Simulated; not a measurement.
# AlO+ (triplet): one geometry, many settings at distance Al1–O2 = 1.733 Å, part 2 of 2

Gaussian basis; the settings change from run to run. Earlier steps stand in the parts before.

### 9 BCCD(T) on ROHF/def2-mTZVP

Input file in.yaml:

```yaml
crystal:
  periodic: [false, false, false]
  atoms:
    - {symbol: Al, position_ang: [0.000000, 0.000000, 0.000000]}
    - {symbol: O, position_ang: [0.000000, 0.000000, 1.732900]}
basis:
  gaussian: {orbitals: def2-mTZVP}
total_charge: 1
magnetization: {spin_polarized: false, initial_magnetization: 2}
correlation: {method: bccd_t, electrons: outside_noble_gas}
output: {forces: true}
```

The run is started by

```
> dft run in.yaml --threads 1 --pin off --events-out ev --progress --plain --max-ram 2393MiB
```

Output:

```text
Functional definition: HF
  name "HF"
  cite "Fock, Z. Phys. 61, 126 (1930) doi:10.1007/BF01340294"
  parent pbe
  exchange = exact_x
  correlation = 0
402 factors; integrals over basis functions are off by at most 9.0e-4 eV
mean field evaluation 1: about -8605.6610 eV, gradient 5.2e1 eV
mean field evaluation 2: about -8605.6643 eV, gradient 5.2e1 eV
mean field evaluation 4: about -8611.2259 eV, gradient 1.2e1 eV
mean field evaluation 8: about -8611.8813 eV, gradient 3.0e-1 eV
mean field evaluation 16: about -8611.2256 eV, gradient 1.2e1 eV
mean field evaluation 32: about -8611.8815 eV, gradient 2.6e-1 eV
mean field evaluation 64: about -8611.3597 eV, gradient 6.7e0 eV
mean field evaluation 96: about -8610.1784 eV, gradient 2.8e-3 eV
mean field evaluation 128: about -8607.1940 eV, gradient 5.6e0 eV
mean field evaluation 160: about -8607.0663 eV, gradient 7.8e-4 eV
mean field evaluation 192: about -8604.1651 eV, gradient 8.6e-3 eV
mean field evaluation 224: about -8603.7942 eV, gradient 1.6e-2 eV
mean field evaluation 256: about -8606.5957 eV, gradient 2.3e0 eV
mean field evaluation 288: about -8606.4000 eV, gradient 4.3e-1 eV
mean field evaluation 320: about -8601.1010 eV, gradient 5.1e-3 eV
mean field -8611.88167984 eV, -316.4808143912 hartree, gradient 7.0e-6 eV, S^2 2.000000; 7 other end points of the search recorded, 0 dependent functions left out
mean field evaluation 352: about -8610.1516 eV, gradient 1.3e-1 eV
mean field evaluation 384: about -8605.9747 eV, gradient 7.9e-1 eV
determinant -8611.88167984 eV, -316.4808143912 hartree, with singles and doubles -8617.17675988 eV, -316.6754049933 hartree
determinant -8610.17837200 eV, -316.4182189823 hartree, with singles and doubles -8615.45052965 eV, -316.6119672026 hartree
determinant -8609.99133116 eV, -316.4113453584 hartree, with singles and doubles -8614.80459197 eV, -316.5882294308 hartree
6 core orbitals not correlated: weight in the atoms' cores, before any rotation towards them, 1.000 or more for the frozen orbitals, at most 0.000 for the correlated occupied ones
reference -8611.88167984 eV, -316.4808143912 hartree; 5, 3 occupied and 35, 37 virtual orbitals, 402 factors
second order -4.85080024 eV of doubles, -0.08680340 eV of singles
cycle   1  -5.27294157 eV  change   -1.3e-1 eV  update   2.4e-2
cycle   2  -5.28676109 eV  change   -1.4e-2 eV  update   8.3e-3
cycle   3  -5.28657168 eV  change    1.9e-4 eV  update   4.9e-3
cycle   4  -5.28709497 eV  change   -5.2e-4 eV  update   2.7e-3
cycle   5  -5.28687365 eV  change    2.2e-4 eV  update   1.5e-3
cycle   6  -5.28770782 eV  change   -8.3e-4 eV  update   6.5e-4
cycle   7  -5.28750241 eV  change    2.1e-4 eV  update   2.8e-4
cycle   8  -5.28758625 eV  change   -8.4e-5 eV  update   1.1e-4
cycle   9  -5.28756624 eV  change    2.0e-5 eV  update   5.2e-5
cycle  10  -5.28755582 eV  change    1.0e-5 eV  update   2.0e-5
cycle  11  -5.28755842 eV  change   -2.6e-6 eV  update   8.8e-6
cycle  12  -5.28755668 eV  change    1.7e-6 eV  update   3.1e-6
cycle  13  -5.28755621 eV  change    4.6e-7 eV  update   1.2e-6
cycle  14  -5.28755580 eV  change    4.1e-7 eV  update   4.5e-7
perturbative correction -0.20024422 eV, -0.0073588393 hartree
the calculation of the forces begins
Total energy: -8617.36947987 eV, -316.6824873223 hartree
Atom 0 at     0.000000     0.000000     0.000000 Å, force    -0.000000    -0.000000    -0.416700 eV/Å
Atom 1 at     0.000000     0.000000     1.732900 Å, force     0.000000     0.000000     0.416700 eV/Å
Dipole moment:     0.000000    -0.000000    -0.967049 e Å
```

It took 4.8 s on 1 thread of Arm Neoverse V1, shared host.

From the report: correlation -5.4878 eV; largest double amplitude 0.04.

### 10 HF/6-31G

Input file in.yaml:

```yaml
crystal:
  periodic: [false, false, false]
  atoms:
    - {symbol: Al, position_ang: [0.000000, 0.000000, 0.000000]}
    - {symbol: O, position_ang: [0.000000, 0.000000, 1.732900]}
basis:
  gaussian: {orbitals: 6-31G}
total_charge: 1
magnetization: {spin_polarized: false, initial_magnetization: 2}
hamiltonian: {xc: hf}
output: {orbitals: {seedname: orbitals}}
```

The command is unchanged.

Output:

```text
Functional definition: HF
  name "HF"
  cite "Fock, Z. Phys. 61, 126 (1930) doi:10.1007/BF01340294"
  parent pbe
  exchange = exact_x
  correlation = 0
213 factors; integrals over basis functions are off by at most 1.5e-4 eV
mean field evaluation 1: about -8603.5569 eV, gradient 4.7e1 eV
mean field evaluation 2: about -8603.6532 eV, gradient 4.6e1 eV
mean field evaluation 4: about -8608.9020 eV, gradient 9.8e0 eV
mean field evaluation 8: about -8609.5102 eV, gradient 1.7e0 eV
mean field evaluation 16: about -8590.2585 eV, gradient 3.1e1 eV
mean field evaluation 32: about -8607.9891 eV, gradient 8.8e-1 eV
mean field evaluation 64: about -8609.4444 eV, gradient 1.2e0 eV
mean field -8609.52763069 eV, -316.3943046803 hartree, gradient 4.9e-5 eV, S^2 2.000000; 0 other end points of the search recorded, 0 dependent functions left out
reference -8609.52763069 eV, -316.3943046803 hartree; 11, 9 occupied and 11, 13 virtual orbitals, 213 factors
Total energy: -8609.52763069 eV, -316.3943046803 hartree
```

It took 0.15 s on 1 thread of Arm Neoverse V1, shared host.

### 11 The runs in one table

Where basis and cores are those of an earlier FCI/6-31G run (-8612.8835 eV), and the state is the same kind, the miss against it is given.

```
                                                           level         correlated  functions  energy (eV)  from FCI (meV)    time
                                                        HF/6-31G                            22   -8609.5271          3356.4  0.12 s
                                              CCSD on UHF/STO-3G  outside noble gas         14   -8509.4349                  0.18 s
                                                        HF/6-31G                            22   -8609.5271          3356.4  0.12 s
                                          BCCD(T) on UHF/cc-pVDZ  outside noble gas         32   -8616.1074                     4 s
CASCI(2,5)/6-31G (mean of several states, beside a point charge)                            22   -8607.5870                  0.51 s
                                               NEVPT2(4,4)/6-31G                all         22   -8612.6193                  0.73 s
                                          CCSD(T) on ROHF/6-31G*  outside noble gas         34   -8615.5712                     2 s
                                      BCCD(T) on ROHF/def2-mTZVP  outside noble gas         46   -8617.3695                   4.8 s
                                                        HF/6-31G                            22   -8609.5276          3355.9  0.15 s
```

### 12 What came out

This closing draws on all 2 parts.

| quantity | value |
| --- | --- |
| runs | 9 |
| quickest | HF/6-31G, 0.12 s |
| slowest | BCCD(T) on ROHF/def2-mTZVP, 4.8 s |

Total energies in different bases, with other cores or another treatment of relativity can't be set against each other. BCCD(T) on ROHF/def2-mTZVP took 40 times as long as HF/6-31G; the jobs differ in more than the method. Hartree-Fock, CASSCF and CASCI lack dynamic correlation by design.
